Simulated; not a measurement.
# C2H5NO: a spread of methods and bases, part 2 of 2

Gaussian basis; the settings change from run to run. Earlier steps stand in the parts before.

**6. PBE-QIDH/pcseg-2**

Options: a point charge of 0.50 e beside it.

in.yaml

```yaml
crystal:
  periodic: [false, false, false]
  atoms:
    - {symbol: C, position_ang: [0.079451, 0.706682, -0.760317]}
    - {symbol: C, position_ang: [-0.076088, -0.293570, 0.337003]}
    - {symbol: N, position_ang: [0.749996, -1.151809, 0.758126]}
    - {symbol: O, position_ang: [-1.290979, -0.208779, 0.909636]}
    - {symbol: H, position_ang: [-0.686538, 0.543091, -1.521366]}
    - {symbol: H, position_ang: [-0.066322, 1.714579, -0.365939]}
    - {symbol: H, position_ang: [1.064190, 0.636948, -1.218351]}
    - {symbol: H, position_ang: [1.622116, -1.109447, 0.242415]}
    - {symbol: H, position_ang: [-1.307327, -0.883994, 1.601794]}
basis:
  gaussian: {orbitals: pcseg-2, point_charges: [{charge: 0.50, position_ang: [5.176, -0.323, -0.678]}]}
hamiltonian: {xc: {name: PBE-QIDH}}
output: {forces: true}
```

Started as:

```
dft run in.yaml --threads 2 --pin off --events-out ev --progress --plain --max-ram 4352MiB
```

The program printed, shortened:

```text
Functional definition: PBE-QIDH
  name "PBE-QIDH"
  cite "Brémond, Sancho-García, Pérez-Jiménez & Adamo, J. Chem. Phys. 141, 031101 (2014) doi:10.1063/1.4890314"
  cite "Perdew, Burke & Ernzerhof, Phys. Rev. Lett. 77, 3865 (1996) doi:10.1103/PhysRevLett.77.3865"
[...]
1117 factors; integrals over basis functions are off by at most 9.4e-4 eV
[...]
mean field -5679.43746809 eV, -208.7154772913 hartree, gradient 5.1e-6 eV, S^2 0.000000; 0 other end points of the search recorded, 0 dependent functions left out
4 core orbitals not correlated: weight in the atoms' cores, before any rotation towards them, 1.000 or more for the frozen orbitals, at most 0.000 for the correlated occupied ones
reference -5679.43748047 eV, -208.7154777462 hartree; 12, 12 occupied and 174, 174 virtual orbitals, 1117 factors
second order -23.45368987 eV of doubles, -0.00000000 eV of singles
[...]
Total energy: -5687.25537709 eV, -209.0027801480 hartree
Atom 0 at     0.079451     0.706682    -0.760317 Å, force    -0.057850     0.091325    -0.052352 eV/Å
Atom 1 at    -0.076088    -0.293570     0.337003 Å, force    -0.303730     0.088311     0.073591 eV/Å
Atom 2 at     0.749996    -1.151809     0.758126 Å, force     0.245229     0.043447    -0.105258 eV/Å
Atom 3 at    -1.290979    -0.208779     0.909636 Å, force     0.433484    -0.296179     0.070054 eV/Å
Atom 4 at    -0.686538     0.543091    -1.521366 Å, force     0.171207     0.015502     0.167133 eV/Å
Atom 5 at    -0.066322     1.714579    -0.365939 Å, force     0.029572    -0.221877    -0.063218 eV/Å
Atom 6 at     1.064190     0.636948    -1.218351 Å, force    -0.184532    -0.002248     0.073402 eV/Å
Atom 7 at     1.622116    -1.109447     0.242415 Å, force    -0.334136     0.028339     0.078184 eV/Å
Atom 8 at    -1.307327    -0.883994     1.601794 Å, force    -0.030584     0.259981    -0.255903 eV/Å
Dipole moment:    -0.025797     0.228238    -0.241992 e Å
```

Run time: 12 s. Hardware: 2 threads of Arm Neoverse V1, shared host; peak memory 0.58 GiB.

Largest force 0.530 eV/Å, dipole 1.60 D.

**7. B97/x2c-TZVPPall**

Options: finite nuclei, high accuracy.

Changes to in.yaml since step 6:

```diff
@@ -13,4 +13,5 @@
 basis:
-  gaussian: {orbitals: pcseg-2, point_charges: [{charge: 0.50, position_ang: [5.176, -0.323, -0.678]}]}
-hamiltonian: {xc: {name: PBE-QIDH}}
+  gaussian: {orbitals: x2c-TZVPPall, nuclear_model: gaussian}
+hamiltonian: {xc: {name: B97}}
+accuracy: high
 output: {forces: true}
```

The command is unchanged.

The program printed, shortened:

```text
Functional definition: B97
  name "B97"
  cite "Becke, J. Chem. Phys. 107, 8554 (1997) doi:10.1063/1.475007"
[...]
      + integral(e_c_pw_opposite_spin*poly(b97_u_opposite, cos0, cos1, cos2))
3461 factors; integrals over basis functions are off by at most 8.7e-9 eV
[...]
mean field -5696.12539485 eV, -209.3287472883 hartree, gradient 5.8e-8 eV, S^2 0.000000; 0 other end points of the search recorded, 0 dependent functions left out
[...]
reference -5696.12539695 eV, -209.3287473656 hartree; 16, 16 occupied and 178, 178 virtual orbitals, 3461 factors
Total energy: -5696.12539695 eV, -209.3287473656 hartree
Relativity: scalar
Atom 0 at     0.079451     0.706682    -0.760317 Å, force     0.026890     0.191610    -0.208918 eV/Å
Atom 1 at    -0.076088    -0.293570     0.337003 Å, force     0.011890     0.059525    -0.065845 eV/Å
Atom 2 at     0.749996    -1.151809     0.758126 Å, force     0.253769    -0.301779     0.167639 eV/Å
Atom 3 at    -1.290979    -0.208779     0.909636 Å, force    -0.326836    -0.007862     0.184701 eV/Å
Atom 4 at    -0.686538     0.543091    -1.521366 Å, force    -0.012260     0.009363    -0.032667 eV/Å
Atom 5 at    -0.066322     1.714579    -0.365939 Å, force     0.001930     0.035218    -0.006760 eV/Å
Atom 6 at     1.064190     0.636948    -1.218351 Å, force     0.015457     0.007734    -0.016506 eV/Å
Atom 7 at     1.622116    -1.109447     0.242415 Å, force     0.061126    -0.009384    -0.023187 eV/Å
Atom 8 at    -1.307327    -0.883994     1.601794 Å, force    -0.031968     0.015576     0.001543 eV/Å
Dipole moment:     0.057648     0.206116    -0.240220 e Å
```

Run time: 32 s. Hardware: 2 threads of Arm Neoverse V1, shared host; peak memory 1.1 GiB.

Largest force 0.428 eV/Å, dipole 1.55 D.

**8. revPBE0/def2-TZVP**

This run has D4 dispersion.

Changes to in.yaml since step 7:

```diff
@@ -13,5 +13,3 @@
 basis:
-  gaussian: {orbitals: x2c-TZVPPall, nuclear_model: gaussian}
-hamiltonian: {xc: {name: B97}}
-accuracy: high
-output: {forces: true}
+  gaussian: {orbitals: def2-TZVP}
+hamiltonian: {xc: {name: revPBE0}, dispersion: d4}
```

Launched as before.

The program printed:

```text
Functional definition: revPBE0
  name "revPBE0"
  cite "Zhang & Yang, Phys. Rev. Lett. 80, 890 (1998) doi:10.1103/PhysRevLett.80.890"
  cite "Adamo & Barone, J. Chem. Phys. 110, 6158 (1999) doi:10.1063/1.478522"
  cite "Perdew, Burke & Ernzerhof, Phys. Rev. Lett. 77, 3865 (1996) doi:10.1103/PhysRevLett.77.3865"
  parameter a = 0.25
  parameter kappa = 1.245
  parameter beta = 0.06672455060314922
  exchange = (1 - a)*pbe_x(kappa = kappa, mu = beta*pi^2/3) + a*exact_x
  correlation = pbe_c(beta = beta)
886 factors; their error is unknown
mean field evaluation 1: about -5684.2764 eV, gradient 6.4e1 eV
mean field evaluation 2: about -5680.7266 eV, gradient 7.5e1 eV
mean field evaluation 4: about -5692.2038 eV, gradient 4.2e0 eV
mean field evaluation 8: about -5692.2392 eV, gradient 6.7e-2 eV
mean field evaluation 16: about -5692.2413 eV, gradient 4.0e-5 eV
mean field -5692.24128888 eV, -209.1860090268 hartree, gradient 4.0e-5 eV, S^2 0.000000; 0 other end points of the search recorded, 0 dependent functions left out
reference -5692.24131913 eV, -209.1860101384 hartree; 16, 16 occupied and 138, 138 virtual orbitals, 886 factors
Total energy: -5692.55109436 eV, -209.1973941680 hartree
```

It took 1.9 s on 2 threads of Arm Neoverse V1, shared host.

**9. B2GP-PLYP/def2-TZVPP**

Set apart from the defaults: multiplicity 3, relativity set to none, high accuracy, the search for lower states set to off.

Changes to in.yaml since step 8:

```diff
@@ -13,3 +13,7 @@
 basis:
-  gaussian: {orbitals: def2-TZVP}
-hamiltonian: {xc: {name: revPBE0}, dispersion: d4}
+  gaussian: {orbitals: def2-TZVPP}
+magnetization: {spin_polarized: true, initial_magnetization: 2}
+hamiltonian: {xc: {name: B2GP-PLYP}, pseudopotentials: {relativity: none}}
+accuracy: high
+scf: {lower_state_search: off}
+output: {forces: true}
```

Launched as before.

The program printed, shortened:

```text
Functional definition: B2GP-PLYP
  name "B2GP-PLYP"
  cite "Karton, Tarnopolsky, Lamère, Schatz & Martin, J. Phys. Chem. A 112, 12868 (2008) doi:10.1021/jp801805p"
  cite "Becke, Phys. Rev. A 38, 3098 (1988) doi:10.1103/PhysRevA.38.3098"
  cite "Lee, Yang & Parr, Phys. Rev. B 37, 785 (1988) doi:10.1103/PhysRevB.37.785"
[...]
3468 factors; integrals over basis functions are off by at most 7.0e-9 eV
[...]
mean field -5675.77169720 eV, -208.5807626957 hartree, gradient 8.0e-8 eV, S^2 2.015253; 0 other end points of the search recorded, 0 dependent functions left out
4 core orbitals not correlated: weight in the atoms' cores, before any rotation towards them, 1.000 or more for the frozen orbitals, at most 0.000 for the correlated occupied ones
reference -5675.77171609 eV, -208.5807633899 hartree; 13, 11 occupied and 177, 179 virtual orbitals, 3468 factors
[...]
Atom 0 at     0.079451     0.706682    -0.760317 Å, force    -0.115734    -0.439647     0.505368 eV/Å
Atom 1 at    -0.076088    -0.293570     0.337003 Å, force    -6.214154     8.634830    -5.364049 eV/Å
Atom 2 at     0.749996    -1.151809     0.758126 Å, force     7.070289    -7.814514     4.077779 eV/Å
Atom 3 at    -1.290979    -0.208779     0.909636 Å, force    -0.578256    -0.793762     1.115037 eV/Å
Atom 4 at    -0.686538     0.543091    -1.521366 Å, force     0.048698     0.185455    -0.256617 eV/Å
Atom 5 at    -0.066322     1.714579    -0.365939 Å, force     0.067800     0.218377    -0.218087 eV/Å
Atom 6 at     1.064190     0.636948    -1.218351 Å, force    -0.088213     0.058055    -0.011322 eV/Å
Atom 7 at     1.622116    -1.109447     0.242415 Å, force    -0.026126    -0.162271     0.177472 eV/Å
Atom 8 at    -1.307327    -0.883994     1.601794 Å, force    -0.164303     0.113476    -0.025582 eV/Å
Dipole moment:     0.182900    -0.041748    -0.057072 e Å
Checks for a lower state left out: starts, cluster_reference, orbital_swaps, neighbouring_geometries, increment
```

Run time: 88 s. Hardware: 2 threads of Arm Neoverse V1, shared host; peak memory 1.4 GiB.

Largest force 11.914 eV/Å, dipole 0.94 D, ⟨S²⟩ 2.015.

**10. LC-wPBE/def2-TZVPD**

This run has coordinates scaled by 1.05.

in.yaml

```yaml
crystal:
  periodic: [false, false, false]
  atoms:
    - {symbol: C, position_ang: [0.083423, 0.742016, -0.798333]}
    - {symbol: C, position_ang: [-0.079892, -0.308248, 0.353853]}
    - {symbol: N, position_ang: [0.787496, -1.209399, 0.796033]}
    - {symbol: O, position_ang: [-1.355528, -0.219218, 0.955118]}
    - {symbol: H, position_ang: [-0.720865, 0.570245, -1.597435]}
    - {symbol: H, position_ang: [-0.069638, 1.800308, -0.384236]}
    - {symbol: H, position_ang: [1.117400, 0.668796, -1.279269]}
    - {symbol: H, position_ang: [1.703222, -1.164919, 0.254535]}
    - {symbol: H, position_ang: [-1.372694, -0.928194, 1.681884]}
basis:
  gaussian: {orbitals: def2-TZVPD}
hamiltonian: {xc: {name: LC-wPBE}}
output: {forces: true}
```

The command is unchanged.

The program printed, shortened:

```text
Functional definition: LC-wPBE
  name "LC-wPBE"
  cite "Vydrov & Scuseria, J. Chem. Phys. 125, 234109 (2006) doi:10.1063/1.2409292"
  cite "Heyd & Scuseria, J. Chem. Phys. 120, 7274 (2004) doi:10.1063/1.1668634"
  cite "Ernzerhof & Perdew, J. Chem. Phys. 109, 3313 (1998) doi:10.1063/1.476928"
  cite "Perdew, Burke & Ernzerhof, Phys. Rev. Lett. 77, 3865 (1996) doi:10.1103/PhysRevLett.77.3865"
  parent pbe
[...]
966 factors; their error is unknown
464 factors; integrals over basis functions are off by at most 2.6e-5 eV
[...]
mean field -5690.83231869 eV, -209.1342303273 hartree, gradient 1.3e-5 eV, S^2 0.000000; 0 other end points of the search recorded, 0 dependent functions left out
[...]
reference -5690.83231870 eV, -209.1342303276 hartree; 16, 16 occupied and 180, 180 virtual orbitals, 966 factors
Total energy: -5690.83231870 eV, -209.1342303276 hartree
Atom 0 at     0.083423     0.742016    -0.798333 Å, force    -0.203072    -0.086975     0.196295 eV/Å
Atom 1 at    -0.079892    -0.308248     0.353853 Å, force     0.987435    -1.427782     0.910156 eV/Å
Atom 2 at     0.787496    -1.209399     0.796033 Å, force    -1.514059     2.934249    -2.150387 eV/Å
Atom 3 at    -1.355528    -0.219218     0.955118 Å, force     2.394793    -1.580611     0.301413 eV/Å
Atom 4 at    -0.720865     0.570245    -1.597435 Å, force     1.179980     0.182372     1.223504 eV/Å
Atom 5 at    -0.069638     1.800308    -0.384236 Å, force     0.233858    -1.605432    -0.539281 eV/Å
Atom 6 at     1.117400     0.668796    -1.279269 Å, force    -1.515583     0.038003     0.775048 eV/Å
Atom 7 at     1.703222    -1.164919     0.254535 Å, force    -1.758608     0.109979     0.842433 eV/Å
Atom 8 at    -1.372694    -0.928194     1.681884 Å, force     0.195256     1.436197    -1.559180 eV/Å
Dipole moment:     0.087566     0.218890    -0.269351 e Å
```

Wall time 3.5 s (2 threads of Arm Neoverse V1, shared host).

Largest force 3.940 eV/Å, dipole 1.72 D.

**11. The runs in one table**

```csv
level,charge,multiplicity,geometry,functions,energy (eV),time
B3LYP/cc-pVTZ,-1,2,shaken,190,-5692.125,10 s
B2PLYP/def2-SVP,0,1,relaxed,81,-5682.500,11 s
B2GP-PLYP/def2-mTZVP,0,1,scaled,96,-5678.549,7.5 s
wPBEh/aug-cc-pVTZ,0,1,relaxed,299,-5688.886,42 s
PBE-QIDH/pcseg-2,0,1,"relaxed, point charge",190,-5687.255,12 s
B97/x2c-TZVPPall,0,1,relaxed,194,-5696.125,32 s
revPBE0/def2-TZVP,0,1,relaxed,154,-5692.551,1.9 s
B2GP-PLYP/def2-TZVPP,0,3,relaxed,194,-5683.907,88 s
LC-wPBE/def2-TZVPD,0,1,scaled,196,-5690.832,3.5 s
```

**12. Outcome**

The summary covers parts 1 to 2.

| quantity | value |
| --- | --- |
| runs | 9 |
| quickest | revPBE0/def2-TZVP, 1.9 s |
| slowest | B2GP-PLYP/def2-TZVPP, 88 s |
| spread of total energies, same state and geometry | 13.6 eV |
| dipole, same state and geometry | 1.40 to 1.55 D |

What this shows: B2GP-PLYP/def2-TZVPP took 48 times as long as revPBE0/def2-TZVP. The jobs differ in tasks and options as well as level. Total energies at one charge and spin differ by 14 eV between levels, so only differences within one level mean anything. At the PBE0-D4/def2-TZVP geometry and in the same state, runs without warnings or point charges leave forces up to 0.62 eV/Å (B2PLYP/def2-SVP), against 7.0 eV/Å where the atoms were moved.
